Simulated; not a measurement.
# AlNH3 (doublet): wB97M-V, B2PLYP, RPA-PBE over vertical spin and charge gaps and displaced geometries, cc-pVDZ

Aim: run AlNH3 (doublet) with these functionals over vertical spin and charge gaps and displaced geometries, and hold them against the top wave-function level at the same points.

Program: an electronic-structure code, Gaussian basis. Level of theory: cc-pVDZ, all electrons in the functionals, frozen cores in the correlation of double hybrids and RPA. These are calculated values, not measurements.

To be run: wB97M-V, B2PLYP, RPA-PBE, at charge 0, doublet; charge 0, quartet; charge 1, singlet; charge 1, triplet; displaced geometry v1; displaced geometry v2.

24 further runs of the same task are left out: 3 for a known fault of the program, 11 that didn't finish, 10 set aside as unsound or not needed.

### 1 The system

The geometry is a PBE0/def2-TZVP stationary point (not a proven minimum).

5 atoms, charge 0, spin multiplicity 2.

Atoms are counted from 1 here; the program's logs count them from 0.

Bond lengths: Al1–N2 1.774 Å, Al1–H3 1.604 Å, N2–H4 1.009 Å, N2–H5 1.007 Å. Angles: N2–Al1–H3 115.8°, Al1–N2–H4 124.4°, Al1–N2–H5 125.4°, H4–N2–H5 110.2°.

No dispersion term is added; wB97M-V holds VV10 nonlocal correlation.

The geometry shown and the zero of energy belong to the point charge 0, doublet. The yardstick, UCCSDT(Q), and other wave-function levels (R restricted, U unrestricted, valence and pair active spaces) come from earlier runs.

### 2 wB97M-V, charge 0, doublet

Contents of in.yaml:

```yaml
crystal:
  periodic: [false, false, false]
  atoms:
    - {symbol: Al, position_ang: [0.000000, -0.104009, 0.648758]}
    - {symbol: N, position_ang: [0.000000, 0.087527, -1.114734]}
    - {symbol: H, position_ang: [0.000000, 1.256470, 1.498750]}
    - {symbol: H, position_ang: [0.000000, 0.977077, -1.591329]}
    - {symbol: H, position_ang: [0.000000, -0.665655, -1.783277]}
basis:
  gaussian: {orbitals: cc-pVDZ}
magnetization: {spin_polarized: true, initial_magnetization: 1}
hamiltonian: {xc: {name: wB97M-V}}
output: {forces: true, orbitals: {seedname: orbitals}}
```

The run is started by

```bash
> dft run in.yaml --threads 1 --pin off --events-out ev --progress --plain --max-ram 2393MiB
```

The log of the run:

```text
Functional definition: wB97M-V
  name "wB97M-V"
  cite "Mardirossian & Head-Gordon, J. Chem. Phys. 144, 214110 (2016) doi:10.1063/1.4952647"
  cite "Becke, J. Chem. Phys. 107, 8554 (1997) doi:10.1063/1.475007"
  cite "Vydrov & Van Voorhis, J. Chem. Phys. 133, 244103 (2010) doi:10.1063/1.3521275"
  # Of w^i u^j: cxij and so on, Table III.
  parameter omega = 0.3/bohr
  parameter cx = 0.15
  parameter cx01 = 1.007
  parameter cx10 = 0.259
  parameter css00 = 0.443
  parameter css04 = -1.437
  parameter css10 = -4.535
  parameter css20 = -3.390
  parameter css43 = 4.278
  parameter cos00 = 1.000
  parameter cos10 = 1.358
  parameter cos20 = 2.924
  parameter cos21 = -8.812
  parameter cos60 = -1.390
  parameter cos61 = 9.142
  parameter b = 6.0
  parameter c = 0.01
  gx(w, u) = 1 - cx + cx01*u + cx10*w
  gss(w, u) = css00 + css04*u^4 + css10*w + css20*w^2 + css43*w^4*u^3
  gos(w, u) = cos00 + cos10*w + (cos20 + cos21*u)*w^2 + (cos60 + cos61*u)*w^6
  exchange = spin_sum(e_x_unif_sr(omega)*gx(b97_w, b97_u_x)) + cx*exact_x_sr(omega) + exact_x_lr(omega)
  correlation = spin_sum(e_c_pw_mod_same_spin*gss(b97_w, b97_u_same))
      + integral(e_c_pw_mod_opposite_spin*gos(b97_w_opposite, b97_u_opposite)) + vv10(b, c)
445 factors; integrals over basis functions are off by at most 1.4e-3 eV
156 factors; integrals over basis functions are off by at most 1.5e-5 eV
mean field evaluation 1: about -8128.9291 eV, gradient 3.3e1 eV
mean field evaluation 2: about -8127.5023 eV, gradient 3.8e1 eV
mean field evaluation 4: about -8133.7879 eV, gradient 5.3e-1 eV
mean field evaluation 8: about -8133.8400 eV, gradient 7.4e-2 eV
mean field evaluation 16: about -8133.8402 eV, gradient 1.7e-4 eV
mean field -8133.84023032 eV, -298.9131151492 hartree, gradient 6.4e-5 eV, S^2 0.751545; 0 other end points of the search recorded, 0 dependent functions left out
the calculation of the forces begins
reference -8133.84027085 eV, -298.9131166387 hartree; 12, 11 occupied and 35, 36 virtual orbitals, 445 factors
Total energy: -8133.84027085 eV, -298.9131166387 hartree
Atom 0 at     0.000000    -0.104009     0.648758 Å, force    -0.000000    -0.133282     0.520616 eV/Å
Atom 1 at     0.000000     0.087527    -1.114734 Å, force     0.000000     0.003768    -0.002171 eV/Å
Atom 2 at     0.000000     1.256470     1.498750 Å, force     0.000000     0.057610     0.011095 eV/Å
Atom 3 at     0.000000     0.977077    -1.591329 Å, force     0.000000     0.323880    -0.232834 eV/Å
Atom 4 at     0.000000    -0.665655    -1.783277 Å, force     0.000000    -0.251975    -0.296706 eV/Å
Dipole moment:     0.000000    -0.068670    -0.261464 e Å
```

It took 15 s on 1 thread of Intel Xeon at 2.50GHz, shared host.

From the report: ⟨S²⟩ of the determinant 0.752 (pure doublet: 0.75).

### 3 wB97M-V, charge 0, quartet

Changes to in.yaml since step 2:

```diff
@@ -10,4 +10,4 @@
   gaussian: {orbitals: cc-pVDZ}
-magnetization: {spin_polarized: true, initial_magnetization: 1}
+magnetization: {spin_polarized: true, initial_magnetization: 3}
 hamiltonian: {xc: {name: wB97M-V}}
-output: {forces: true, orbitals: {seedname: orbitals}}
+output: {orbitals: {seedname: orbitals}}
```

The command is unchanged.

The log of the run:

```text
Functional definition: wB97M-V
  name "wB97M-V"
  cite "Mardirossian & Head-Gordon, J. Chem. Phys. 144, 214110 (2016) doi:10.1063/1.4952647"
  cite "Becke, J. Chem. Phys. 107, 8554 (1997) doi:10.1063/1.475007"
  cite "Vydrov & Van Voorhis, J. Chem. Phys. 133, 244103 (2010) doi:10.1063/1.3521275"
  # Of w^i u^j: cxij and so on, Table III.
  parameter omega = 0.3/bohr
  parameter cx = 0.15
  parameter cx01 = 1.007
  parameter cx10 = 0.259
  parameter css00 = 0.443
  parameter css04 = -1.437
  parameter css10 = -4.535
  parameter css20 = -3.390
  parameter css43 = 4.278
  parameter cos00 = 1.000
  parameter cos10 = 1.358
  parameter cos20 = 2.924
  parameter cos21 = -8.812
  parameter cos60 = -1.390
  parameter cos61 = 9.142
  parameter b = 6.0
  parameter c = 0.01
  gx(w, u) = 1 - cx + cx01*u + cx10*w
  gss(w, u) = css00 + css04*u^4 + css10*w + css20*w^2 + css43*w^4*u^3
  gos(w, u) = cos00 + cos10*w + (cos20 + cos21*u)*w^2 + (cos60 + cos61*u)*w^6
  exchange = spin_sum(e_x_unif_sr(omega)*gx(b97_w, b97_u_x)) + cx*exact_x_sr(omega) + exact_x_lr(omega)
  correlation = spin_sum(e_c_pw_mod_same_spin*gss(b97_w, b97_u_same))
      + integral(e_c_pw_mod_opposite_spin*gos(b97_w_opposite, b97_u_opposite)) + vv10(b, c)
445 factors; integrals over basis functions are off by at most 1.4e-3 eV
156 factors; integrals over basis functions are off by at most 1.5e-5 eV
mean field evaluation 1: about -8127.4894 eV, gradient 1.3e1 eV
mean field evaluation 2: about -8128.3436 eV, gradient 7.5e0 eV
mean field evaluation 4: about -8128.6200 eV, gradient 4.7e-1 eV
mean field evaluation 8: about -8128.6821 eV, gradient 6.8e-2 eV
mean field evaluation 16: about -8128.6823 eV, gradient 2.9e-5 eV
mean field -8128.68232937 eV, -298.7235657855 hartree, gradient 2.9e-5 eV, S^2 3.752985; 2 other end points of the search recorded, 0 dependent functions left out
reference -8128.68236588 eV, -298.7235671273 hartree; 13, 10 occupied and 34, 37 virtual orbitals, 445 factors
Total energy: -8128.68236588 eV, -298.7235671273 hartree
```

It took 14 s on 1 thread of Intel Xeon at 2.50GHz, shared host.

From the report: ⟨S²⟩ of the determinant 3.753 (pure quartet: 3.75).

From charge 0, doublet: +5.158 eV.

### 4 wB97M-V, charge 1, singlet

Changes to in.yaml since step 3:

```diff
@@ -10,3 +10,3 @@
   gaussian: {orbitals: cc-pVDZ}
-magnetization: {spin_polarized: true, initial_magnetization: 3}
+total_charge: 1
 hamiltonian: {xc: {name: wB97M-V}}
```

Same command.

The log of the run:

```text
Functional definition: wB97M-V
  name "wB97M-V"
  cite "Mardirossian & Head-Gordon, J. Chem. Phys. 144, 214110 (2016) doi:10.1063/1.4952647"
  cite "Becke, J. Chem. Phys. 107, 8554 (1997) doi:10.1063/1.475007"
  cite "Vydrov & Van Voorhis, J. Chem. Phys. 133, 244103 (2010) doi:10.1063/1.3521275"
  # Of w^i u^j: cxij and so on, Table III.
  parameter omega = 0.3/bohr
  parameter cx = 0.15
  parameter cx01 = 1.007
  parameter cx10 = 0.259
  parameter css00 = 0.443
  parameter css04 = -1.437
  parameter css10 = -4.535
  parameter css20 = -3.390
  parameter css43 = 4.278
  parameter cos00 = 1.000
  parameter cos10 = 1.358
  parameter cos20 = 2.924
  parameter cos21 = -8.812
  parameter cos60 = -1.390
  parameter cos61 = 9.142
  parameter b = 6.0
  parameter c = 0.01
  gx(w, u) = 1 - cx + cx01*u + cx10*w
  gss(w, u) = css00 + css04*u^4 + css10*w + css20*w^2 + css43*w^4*u^3
  gos(w, u) = cos00 + cos10*w + (cos20 + cos21*u)*w^2 + (cos60 + cos61*u)*w^6
  exchange = spin_sum(e_x_unif_sr(omega)*gx(b97_w, b97_u_x)) + cx*exact_x_sr(omega) + exact_x_lr(omega)
  correlation = spin_sum(e_c_pw_mod_same_spin*gss(b97_w, b97_u_same))
      + integral(e_c_pw_mod_opposite_spin*gos(b97_w_opposite, b97_u_opposite)) + vv10(b, c)
445 factors; integrals over basis functions are off by at most 1.4e-3 eV
156 factors; integrals over basis functions are off by at most 1.5e-5 eV
mean field evaluation 1: about -8112.3768 eV, gradient 8.1e1 eV
mean field evaluation 2: about -8079.4919 eV, gradient 1.1e2 eV
mean field evaluation 4: about -8126.2167 eV, gradient 3.5e0 eV
mean field evaluation 8: about -8126.3043 eV, gradient 2.3e-1 eV
mean field evaluation 16: about -8126.3044 eV, gradient 6.9e-5 eV
mean field -8126.30443145 eV, -298.6361796487 hartree, gradient 6.9e-5 eV, S^2 0.000000; 0 other end points of the search recorded, 0 dependent functions left out
reference -8126.30447428 eV, -298.6361812227 hartree; 11, 11 occupied and 36, 36 virtual orbitals, 445 factors
Total energy: -8126.30447428 eV, -298.6361812227 hartree
```

Wall time 8 s (1 thread of Intel Xeon at 2.50GHz, shared host).

From charge 0, doublet: +7.536 eV.

### 5 wB97M-V, charge 1, triplet

Changes to in.yaml since step 4:

```diff
@@ -11,3 +11,4 @@
 total_charge: 1
+magnetization: {spin_polarized: true, initial_magnetization: 2}
 hamiltonian: {xc: {name: wB97M-V}}
-output: {orbitals: {seedname: orbitals}}
+output: {forces: true, orbitals: {seedname: orbitals}}
```

Launched as before.

The log of the run:

```text
Functional definition: wB97M-V
  name "wB97M-V"
  cite "Mardirossian & Head-Gordon, J. Chem. Phys. 144, 214110 (2016) doi:10.1063/1.4952647"
  cite "Becke, J. Chem. Phys. 107, 8554 (1997) doi:10.1063/1.475007"
  cite "Vydrov & Van Voorhis, J. Chem. Phys. 133, 244103 (2010) doi:10.1063/1.3521275"
  # Of w^i u^j: cxij and so on, Table III.
  parameter omega = 0.3/bohr
  parameter cx = 0.15
  parameter cx01 = 1.007
  parameter cx10 = 0.259
  parameter css00 = 0.443
  parameter css04 = -1.437
  parameter css10 = -4.535
  parameter css20 = -3.390
  parameter css43 = 4.278
  parameter cos00 = 1.000
  parameter cos10 = 1.358
  parameter cos20 = 2.924
  parameter cos21 = -8.812
  parameter cos60 = -1.390
  parameter cos61 = 9.142
  parameter b = 6.0
  parameter c = 0.01
  gx(w, u) = 1 - cx + cx01*u + cx10*w
  gss(w, u) = css00 + css04*u^4 + css10*w + css20*w^2 + css43*w^4*u^3
  gos(w, u) = cos00 + cos10*w + (cos20 + cos21*u)*w^2 + (cos60 + cos61*u)*w^6
  exchange = spin_sum(e_x_unif_sr(omega)*gx(b97_w, b97_u_x)) + cx*exact_x_sr(omega) + exact_x_lr(omega)
  correlation = spin_sum(e_c_pw_mod_same_spin*gss(b97_w, b97_u_same))
      + integral(e_c_pw_mod_opposite_spin*gos(b97_w_opposite, b97_u_opposite)) + vv10(b, c)
445 factors; integrals over basis functions are off by at most 1.4e-3 eV
156 factors; integrals over basis functions are off by at most 1.5e-5 eV
mean field evaluation 1: about -8107.1269 eV, gradient 5.8e1 eV
mean field evaluation 2: about -8081.7083 eV, gradient 8.1e1 eV
mean field evaluation 4: about -8122.1705 eV, gradient 1.8e0 eV
mean field evaluation 8: about -8122.3142 eV, gradient 3.2e-1 eV
mean field evaluation 16: about -8122.3181 eV, gradient 1.3e-3 eV
mean field evaluation 32: about -8124.0097 eV, gradient 2.5e-5 eV
mean field -8124.00973896 eV, -298.5518512551 hartree, gradient 1.5e-5 eV, S^2 2.003981; 2 other end points of the search recorded, 0 dependent functions left out
the calculation of the forces begins
reference -8124.00977906 eV, -298.5518527289 hartree; 12, 10 occupied and 35, 37 virtual orbitals, 445 factors
Total energy: -8124.00977906 eV, -298.5518527289 hartree
Atom 0 at     0.000000    -0.104009     0.648758 Å, force    -0.000000    -0.777899     5.238931 eV/Å
Atom 1 at     0.000000     0.087527    -1.114734 Å, force    -0.000000     0.663131    -3.167454 eV/Å
Atom 2 at     0.000000     1.256470     1.498750 Å, force     0.000000    -0.077814    -0.401455 eV/Å
Atom 3 at     0.000000     0.977077    -1.591329 Å, force     0.000000     1.041893    -0.784698 eV/Å
Atom 4 at     0.000000    -0.665655    -1.783277 Å, force     0.000000    -0.849311    -0.885324 eV/Å
Dipole moment:     0.000000    -0.019725    -0.708539 e Å
```

It took 24 s on 1 thread of Intel Xeon at 2.50GHz, shared host.

From the report: ⟨S²⟩ of the determinant 2.004 (pure triplet: 2.00).

From charge 0, doublet: +9.830 eV.

### 6 wB97M-V, displaced geometry v1

Contents of in.yaml:

```yaml
crystal:
  periodic: [false, false, false]
  atoms:
    - {symbol: Al, position_ang: [0.002705, -0.099331, 0.655816]}
    - {symbol: N, position_ang: [0.001872, 0.076063, -1.118829]}
    - {symbol: H, position_ang: [0.049836, 1.304316, 1.452041]}
    - {symbol: H, position_ang: [-0.052941, 0.962109, -1.608235]}
    - {symbol: H, position_ang: [-0.095325, -0.664444, -1.851673]}
basis:
  gaussian: {orbitals: cc-pVDZ}
magnetization: {spin_polarized: true, initial_magnetization: 1}
hamiltonian: {xc: {name: wB97M-V}}
output: {orbitals: {seedname: orbitals}}
```

Same command.

The log of the run:

```text
Functional definition: wB97M-V
  name "wB97M-V"
  cite "Mardirossian & Head-Gordon, J. Chem. Phys. 144, 214110 (2016) doi:10.1063/1.4952647"
  cite "Becke, J. Chem. Phys. 107, 8554 (1997) doi:10.1063/1.475007"
  cite "Vydrov & Van Voorhis, J. Chem. Phys. 133, 244103 (2010) doi:10.1063/1.3521275"
  # Of w^i u^j: cxij and so on, Table III.
  parameter omega = 0.3/bohr
  parameter cx = 0.15
  parameter cx01 = 1.007
  parameter cx10 = 0.259
  parameter css00 = 0.443
  parameter css04 = -1.437
  parameter css10 = -4.535
  parameter css20 = -3.390
  parameter css43 = 4.278
  parameter cos00 = 1.000
  parameter cos10 = 1.358
  parameter cos20 = 2.924
  parameter cos21 = -8.812
  parameter cos60 = -1.390
  parameter cos61 = 9.142
  parameter b = 6.0
  parameter c = 0.01
  gx(w, u) = 1 - cx + cx01*u + cx10*w
  gss(w, u) = css00 + css04*u^4 + css10*w + css20*w^2 + css43*w^4*u^3
  gos(w, u) = cos00 + cos10*w + (cos20 + cos21*u)*w^2 + (cos60 + cos61*u)*w^6
  exchange = spin_sum(e_x_unif_sr(omega)*gx(b97_w, b97_u_x)) + cx*exact_x_sr(omega) + exact_x_lr(omega)
  correlation = spin_sum(e_c_pw_mod_same_spin*gss(b97_w, b97_u_same))
      + integral(e_c_pw_mod_opposite_spin*gos(b97_w_opposite, b97_u_opposite)) + vv10(b, c)
446 factors; integrals over basis functions are off by at most 1.4e-3 eV
156 factors; integrals over basis functions are off by at most 1.3e-5 eV
mean field evaluation 1: about -8128.9934 eV, gradient 3.3e1 eV
mean field evaluation 2: about -8127.4468 eV, gradient 3.8e1 eV
mean field evaluation 4: about -8133.7673 eV, gradient 5.3e-1 eV
mean field evaluation 8: about -8133.8180 eV, gradient 7.5e-2 eV
mean field evaluation 16: about -8133.8182 eV, gradient 1.9e-4 eV
mean field -8133.81823579 eV, -298.9123068653 hartree, gradient 7.4e-5 eV, S^2 0.751650; 0 other end points of the search recorded, 0 dependent functions left out
reference -8133.81827623 eV, -298.9123083514 hartree; 12, 11 occupied and 35, 36 virtual orbitals, 446 factors
Total energy: -8133.81827623 eV, -298.9123083514 hartree
```

It took 18 s on 1 thread of Intel Xeon at 2.50GHz, shared host.

From the report: ⟨S²⟩ of the determinant 0.752 (pure doublet: 0.75).

From charge 0, doublet: +0.022 eV.

### 7 wB97M-V, displaced geometry v2

Contents of in.yaml:

```yaml
crystal:
  periodic: [false, false, false]
  atoms:
    - {symbol: Al, position_ang: [0.057088, -0.102052, 0.646356]}
    - {symbol: N, position_ang: [-0.107786, 0.097858, -1.105542]}
    - {symbol: H, position_ang: [-0.031166, 1.234377, 1.499761]}
    - {symbol: H, position_ang: [0.051943, 0.899715, -1.572104]}
    - {symbol: H, position_ang: [-0.051116, -0.762150, -1.866935]}
basis:
  gaussian: {orbitals: cc-pVDZ}
magnetization: {spin_polarized: true, initial_magnetization: 1}
hamiltonian: {xc: {name: wB97M-V}}
output: {orbitals: {seedname: orbitals}}
```

Launched as before.

The log of the run:

```text
Functional definition: wB97M-V
  name "wB97M-V"
  cite "Mardirossian & Head-Gordon, J. Chem. Phys. 144, 214110 (2016) doi:10.1063/1.4952647"
  cite "Becke, J. Chem. Phys. 107, 8554 (1997) doi:10.1063/1.475007"
  cite "Vydrov & Van Voorhis, J. Chem. Phys. 133, 244103 (2010) doi:10.1063/1.3521275"
  # Of w^i u^j: cxij and so on, Table III.
  parameter omega = 0.3/bohr
  parameter cx = 0.15
  parameter cx01 = 1.007
  parameter cx10 = 0.259
  parameter css00 = 0.443
  parameter css04 = -1.437
  parameter css10 = -4.535
  parameter css20 = -3.390
  parameter css43 = 4.278
  parameter cos00 = 1.000
  parameter cos10 = 1.358
  parameter cos20 = 2.924
  parameter cos21 = -8.812
  parameter cos60 = -1.390
  parameter cos61 = 9.142
  parameter b = 6.0
  parameter c = 0.01
  gx(w, u) = 1 - cx + cx01*u + cx10*w
  gss(w, u) = css00 + css04*u^4 + css10*w + css20*w^2 + css43*w^4*u^3
  gos(w, u) = cos00 + cos10*w + (cos20 + cos21*u)*w^2 + (cos60 + cos61*u)*w^6
  exchange = spin_sum(e_x_unif_sr(omega)*gx(b97_w, b97_u_x)) + cx*exact_x_sr(omega) + exact_x_lr(omega)
  correlation = spin_sum(e_c_pw_mod_same_spin*gss(b97_w, b97_u_same))
      + integral(e_c_pw_mod_opposite_spin*gos(b97_w_opposite, b97_u_opposite)) + vv10(b, c)
447 factors; integrals over basis functions are off by at most 1.2e-3 eV
156 factors; integrals over basis functions are off by at most 1.3e-5 eV
mean field evaluation 1: about -8128.3606 eV, gradient 3.3e1 eV
mean field evaluation 2: about -8126.5973 eV, gradient 3.9e1 eV
mean field evaluation 4: about -8133.2991 eV, gradient 5.5e-1 eV
mean field evaluation 8: about -8133.3515 eV, gradient 7.9e-2 eV
mean field evaluation 16: about -8133.3518 eV, gradient 2.8e-4 eV
mean field -8133.35180255 eV, -298.8951657600 hartree, gradient 2.9e-5 eV, S^2 0.751445; 0 other end points of the search recorded, 0 dependent functions left out
reference -8133.35184302 eV, -298.8951672469 hartree; 12, 11 occupied and 35, 36 virtual orbitals, 447 factors
Total energy: -8133.35184302 eV, -298.8951672469 hartree
```

Run time: 16 s. Hardware: 1 thread of Intel Xeon at 2.50GHz, shared host.

From the report: ⟨S²⟩ of the determinant 0.751 (pure doublet: 0.75).

From charge 0, doublet: +0.488 eV.

### 8 B2PLYP, charge 0, doublet

Contents of in.yaml:

```yaml
crystal:
  periodic: [false, false, false]
  atoms:
    - {symbol: Al, position_ang: [0.000000, -0.104009, 0.648758]}
    - {symbol: N, position_ang: [0.000000, 0.087527, -1.114734]}
    - {symbol: H, position_ang: [0.000000, 1.256470, 1.498750]}
    - {symbol: H, position_ang: [0.000000, 0.977077, -1.591329]}
    - {symbol: H, position_ang: [0.000000, -0.665655, -1.783277]}
basis:
  gaussian: {orbitals: cc-pVDZ}
magnetization: {spin_polarized: true, initial_magnetization: 1}
hamiltonian: {xc: {name: B2PLYP}}
correlation: {electrons: outside_noble_gas}
```

Launched as before.

The log of the run:

```text
Functional definition: B2PLYP
  name "B2PLYP"
  cite "Grimme, J. Chem. Phys. 124, 034108 (2006) doi:10.1063/1.2148954"
  cite "Becke, Phys. Rev. A 38, 3098 (1988) doi:10.1103/PhysRevA.38.3098"
  cite "Lee, Yang & Parr, Phys. Rev. B 37, 785 (1988) doi:10.1103/PhysRevB.37.785"
  parameter a = 0.53
  parameter c = 0.27
  exchange = (1 - a)*b88_x + a*exact_x
  correlation = (1 - c)*lyp_c + c*(mp2_os + mp2_ss)
445 factors; integrals over basis functions are off by at most 1.4e-3 eV
mean field evaluation 1: about -8123.5157 eV, gradient 3.3e1 eV
mean field evaluation 2: about -8123.5148 eV, gradient 3.3e1 eV
mean field evaluation 4: about -8128.1960 eV, gradient 2.8e0 eV
mean field evaluation 8: about -8128.2562 eV, gradient 6.2e-2 eV
mean field evaluation 16: about -8128.2563 eV, gradient 9.7e-5 eV
mean field -8128.25634249 eV, -298.7079110563 hartree, gradient 8.5e-6 eV, S^2 0.753545; 1 other end points of the search recorded, 0 dependent functions left out
6 core orbitals not correlated: weight in the atoms' cores, before any rotation towards them, 1.000 or more for the frozen orbitals, at most 0.000 for the correlated occupied ones
reference -8128.25647380 eV, -298.7079158822 hartree; 6, 5 occupied and 35, 36 virtual orbitals, 445 factors
second order -7.59604758 eV of doubles, -0.00000000 eV of singles
Total energy: -8130.30740665 eV, -298.7832862741 hartree
```

Run time: 7.5 s. Hardware: 1 thread of Intel Xeon at 2.50GHz, shared host.

From the report: ⟨S²⟩ of the determinant 0.754 (pure doublet: 0.75).

### 9 B2PLYP, charge 0, quartet

Changes to in.yaml since step 8:

```diff
@@ -10,3 +10,3 @@
   gaussian: {orbitals: cc-pVDZ}
-magnetization: {spin_polarized: true, initial_magnetization: 1}
+magnetization: {spin_polarized: true, initial_magnetization: 3}
 hamiltonian: {xc: {name: B2PLYP}}
```

Same command.

The log of the run:

```text
Functional definition: B2PLYP
  name "B2PLYP"
  cite "Grimme, J. Chem. Phys. 124, 034108 (2006) doi:10.1063/1.2148954"
  cite "Becke, Phys. Rev. A 38, 3098 (1988) doi:10.1103/PhysRevA.38.3098"
  cite "Lee, Yang & Parr, Phys. Rev. B 37, 785 (1988) doi:10.1103/PhysRevB.37.785"
  parameter a = 0.53
  parameter c = 0.27
  exchange = (1 - a)*b88_x + a*exact_x
  correlation = (1 - c)*lyp_c + c*(mp2_os + mp2_ss)
445 factors; integrals over basis functions are off by at most 1.4e-3 eV
mean field evaluation 1: about -8122.5364 eV, gradient 1.4e1 eV
mean field evaluation 2: about -8122.5370 eV, gradient 1.4e1 eV
mean field evaluation 4: about -8123.6896 eV, gradient 1.5e0 eV
mean field evaluation 8: about -8123.7145 eV, gradient 6.0e-2 eV
mean field evaluation 16: about -8123.7146 eV, gradient 1.2e-5 eV
mean field -8123.71461025 eV, -298.5410054751 hartree, gradient 3.2e-6 eV, S^2 3.755906; 2 other end points of the search recorded, 0 dependent functions left out
6 core orbitals not correlated: weight in the atoms' cores, before any rotation towards them, 1.000 or more for the frozen orbitals, at most 0.000 for the correlated occupied ones
reference -8123.71474439 eV, -298.5410104048 hartree; 7, 4 occupied and 34, 37 virtual orbitals, 445 factors
second order -6.06819586 eV of doubles, -0.00000000 eV of singles
Total energy: -8125.35315728 eV, -298.6012209677 hartree
```

Run time: 6 s. Hardware: 1 thread of Intel Xeon at 2.50GHz, shared host.

From the report: ⟨S²⟩ of the determinant 3.756 (pure quartet: 3.75).

From charge 0, doublet: +4.954 eV.

(Part 1 of 2 ends here.)
